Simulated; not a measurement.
Where is the permittivity negative?

Between its transverse and longitudinal optical frequencies a polar crystal has a negative permittivity, reflects like a metal and carries surface phonon polaritons. The yardstick is cubic BN. Cubic crystals with one infrared-active mode.

Computed with a plane-wave PAW program. ω_TO: LDA, linear response at the zone centre; ε∞, ε₀: LDA, linear response, mean over directions (which differ by under 30 %).

Runs started from generated or typed cells of the structure named: cubic BN. Over 15 meV/atom above the lowest phase of their formula at hand: cubic BN (60 meV/atom above a layered phase, r²SCAN without a dispersion term; this leaves out part of the binding between layers, so the true order may differ). Spin–orbit coupling is left out unless named.

The figures follow from the printed values by these rules: Lyddane–Sachs–Teller: ω_LO = ω_TO √(ε₀/ε∞); surface mode against vacuum, where ε = −1: ω_TO √((ε₀ + 1)/(ε∞ + 1)); wavelength = 10⁴/wavenumber; width = (ω_LO − ω_TO)/ω_TO.

Li2O (anti-fluorite) has ω_TO 479 cm⁻¹, ε∞ 2.91, ε₀ 6.91. That gives ω_LO = 479 × √(6.91/2.91) = 738.1 cm⁻¹; surface mode: 479 × √((6.91 + 1)/(2.91 + 1)) = 681.3 cm⁻¹; surface-mode wavelength: 10⁴/681.3 = 14.7 μm; band width: 100 × (738.1 − 479)/479 = 54 %.

Cubic BN, the reference, has ω_TO 1068 cm⁻¹, ε∞ 4.57, ε₀ 6.74. That gives ω_LO = 1068 × √(6.74/4.57) = 1297.0 cm⁻¹; surface mode: 1068 × √((6.74 + 1)/(4.57 + 1)) = 1259.0 cm⁻¹; surface-mode wavelength: 10⁴/1259.0 = 7.94 μm; band width: 100 × (1297.0 − 1068)/1068 = 21 %.

LiF (rock salt) has ω_TO 339 cm⁻¹, ε∞ 2.12, ε₀ 8.22, measured ω_TO 307 cm⁻¹. That gives ω_LO = 339 × √(8.22/2.12) = 667.5 cm⁻¹; surface mode: 339 × √((8.22 + 1)/(2.12 + 1)) = 582.8 cm⁻¹; surface-mode wavelength: 10⁴/582.8 = 17.2 μm; band width: 100 × (667.5 − 339)/339 = 97 %.

LiH (rock salt) has ω_TO 648 cm⁻¹, ε∞ 4.98, ε₀ 14.4, measured ω_TO 592 cm⁻¹. By the same steps, ω_LO by LST 1101.9 cm⁻¹, surface mode 1040 cm⁻¹, surface-mode wavelength 9.62 μm, band width 70 %.

LiCl (rock salt) has ω_TO 228 cm⁻¹, ε∞ 3.18, ε₀ 10.4. By the same steps, ω_LO by LST 412.3 cm⁻¹, surface mode 376.5 cm⁻¹, surface-mode wavelength 26.6 μm, band width 81 %.

In order of band width, highest first: LiF (97 ± 6.3), LiCl (81 ± 5.8), LiH (70 ± 5.5), Li2O (54 ± 5.0), cubic BN (21 ± 3.9). The ± follows from allowances picked for this note (ε∞ 4 %, ε₀ 5 %, 0.5 % on the figure itself), carried to first order and added in quadrature; ≈ joins neighbours closer than their two ± added in quadrature. 4 of the 4 others clearly beat the reference on this figure.

Pareto front for high band width and low surface-mode wavelength: cubic BN (21, 7.94); LiH (70, 9.62); LiF (97, 17.2). The reference is on the front.

ω_TO, computed minus measured: LiF +10 %, LiH +9 %. Both computed frequencies are too high; the cause may lie in the method, in the phase or state computed, or in the measured entry.

Decision: LiF comes first by band width, and LiF is on the front as well. This holds for the figure and assumptions above, and the caveats below decide whether it survives in a device.

Damping, which sets the quality of the modes, is not computed. Where several phases of a formula are at hand, those over 0.1 eV/atom above the lowest were not drawn (by r²SCAN where it compared them, else by the largest value; a layered or molecular lowest phase counts only with a dispersion term); other phases could lie lower still. Rows are perfect crystals in the structures named, stable or not; films, defects and interfaces will differ. Rows were sampled with a lean to familiar crystals, related or not, whatever their agreement with measurement; tables with many equal figures were not kept. Limits of the draw: cubic crystals with one polar mode, ε₀ over 1.03 ε∞; for ε, a gap over 0.5 eV at its level, values under 300, no layered crystals; no unfamiliar magnets, and cubic perovskites only if shown or known to be stable. As a rule kept out of such tables: 4f compounds, open-shell compounds run without a Hubbard term, cells found unstable in the tests at hand, cells close to a higher symmetry, and runs set to a pressure or over 12 % in volume from the crystal's fullest run.

A measured value of the kinds listed is shown where the reference table holds a checked lead value of that kind for the structure, not marked there as doubtful, approximate or recalled, whatever its agreement with ours; values from the Materials Project, the COD, web pages and sources after 2024 are not used, and direct gaps only where our runs find the gap direct. Sources of the measured entries: LiF ω_TO (printed as 1e13 Hz, an angular frequency; temperature not stated), as given in Stupka 2014, arXiv:1601.08107. LiH ω_TO (temperature not stated), as given in arXiv:2311.05107. Differences from them hold thermal and zero-point effects unless the basis says static lattice.
